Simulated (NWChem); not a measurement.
**N2O (nitrous oxide): B3LYP/6-31G(d) (spherical functions)**

Aim: the response to a field of N2O (nitrous oxide). 

The results are computed with NWChem 7.3.0.

3 further runs of the same task are left out: 3 set aside as unsound or not needed.

**Experimental background.**

NIST CCCBDB quotes, for the gas: mean polarisability 20.23 bohr³.

The results are compared with them further down.

## 1. The structure to begin with

N2O has 3 atoms, charge 0, and is taken as a singlet. SMILES: `N#[N+][O-]`. The shape is that of a PBE0-D4/def2-TZVP optimisation.

Bond lengths: N1–N2 1.118 Å, N2–O3 1.174 Å. Angles: N1–N2–O3 180.0°.

## 2. The response to a field at B3LYP/6-31G(d) (spherical functions)

Contents of n2o.nw:

```
start n2o
title "N2O"
memory stack 880 mb heap 220 mb global 1100 mb

geometry units angstrom noautosym nocenter noautoz
 N     -0.511700     1.001300    -0.167900
 N     -0.008400     0.016500    -0.002800
 O      0.520100    -1.017800     0.170700
end

basis spherical bse
 * library 6-31G*
end

dft
 xc b3lyp
 grid fine
 convergence energy 1e-05
 iterations 100
 mulliken
 print low
end

property
 response 1 0
end

task dft property
```

The run is started by

```
$ nwchem n2o.nw > n2o.out
```

Log:

```text
[...]
 d= 0,ls=0.0,diis     1   -184.5423759033 -2.46D+02  2.67D-02  1.13D+00     0.3
[...]
 d= 0,ls=0.0,diis     7   -184.6550162389 -1.82D-07  7.17D-06  7.43D-08     1.2
         Total DFT energy =     -184.655016238923
      One electron energy =     -372.045231981819
           Coulomb energy =      148.348171806694
    Exchange-Corr. energy =      -22.305822237351
 Nuclear repulsion energy =       61.347866173554
[...]
      Total Density - Mulliken Population Analysis
     ---------------------------------------------
    Atom       Charge   Shell Charges
 -----------   ------   -------------------------------------------------------
    1 N    7     7.11   2.00  0.86  2.26  0.91  1.01  0.06
    2 N    7     6.46   2.00  0.83  2.47  0.38  0.65  0.13
    3 O    8     8.43   2.00  0.94  2.84  1.03  1.59  0.05
[...]
 Anisotropic =      19.8449393
[...]
```

Run time: 4.8 s. Hardware: 1 thread of Intel Xeon Platinum 8488C (Sapphire Rapids), shared host; peak memory 0.11 GiB.

## 3. Results

At B3LYP/6-31G* (spherical functions):

```
                  quantity          value
              total energy  -184.65502 Eh
mean static polarisability     13.9 bohr³
```

What this shows: Mulliken charges run from -0.43 on O3 to +0.54 on N2; they depend strongly on the basis. Experiment gives 20.2 bohr³ for the mean polarisability (NIST CCCBDB), so the computed value is 6.3 bohr³ (31 %) too low.
